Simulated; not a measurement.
**bcc Cs: properties by level of theory**

Reference values: lattice constant a 6.039 Å (measured, low-temperature or extrapolated to 0 K; zero-point anharmonic expansion removed; as tabulated in Csonka et al. (2009), arXiv:0903.4037); bulk modulus 2.11 GPa (measured, corrected for temperature and zero-point phonon effects, our sources range from 2.11 to 2.35; as tabulated in Levämäki et al. (2014), arXiv:1402.3671).

```json
[
 {"level (code)": "BLYP", "lattice constant a (Å)": "___", "bulk modulus B0 (GPa)": "1.61"},
 {"level (code)": "PBEsol+SOC", "lattice constant a (Å)": "___", "bulk modulus B0 (GPa)": "2.06"},
 {"level (code)": "PBE-D3(BJ)", "lattice constant a (Å)": "6.040", "bulk modulus B0 (GPa)": "2.16"},
 {"level (code)": "rVV10", "lattice constant a (Å)": "___", "bulk modulus B0 (GPa)": "2.46"},
 {"level (code)": "r²SCAN", "lattice constant a (Å)": "6.273", "bulk modulus B0 (GPa)": "1.85"}
]
```

Task: Fill in the missing entries.

Result: 
- BLYP, lattice constant a (Å): 6.290
- PBEsol+SOC, lattice constant a (Å): 6.009
- rVV10, lattice constant a (Å): 5.852

Differences from the reference values (errors of the level alone only where the reference is corrected to a static lattice):

```json
[
 {"level": "BLYP", "lattice constant a (%)": "+4.16", "bulk modulus (%)": "-24"},
 {"level": "PBEsol+SOC", "lattice constant a (%)": "-0.50", "bulk modulus (%)": "-2.4"},
 {"level": "PBE-D3(BJ)", "lattice constant a (%)": "+0.02", "bulk modulus (%)": "+2.4"},
 {"level": "rVV10", "lattice constant a (%)": "-3.10", "bulk modulus (%)": "+16.6"},
 {"level": "r²SCAN", "lattice constant a (%)": "+3.87", "bulk modulus (%)": "-12.3"}
]
```

Nearest: lattice constant a, PBE-D3(BJ); bulk modulus, PBEsol+SOC and PBE-D3(BJ) against 2.11 GPa, rVV10 against 2.35 GPa, the upper end of the sources' range.

The program's density-functional and Hartree–Fock values are scalar-relativistic unless marked +SOC, with PAW data made under PBE.

Differences are worked out from the printed values.

The computed numbers hold no vibrational or temperature effects.
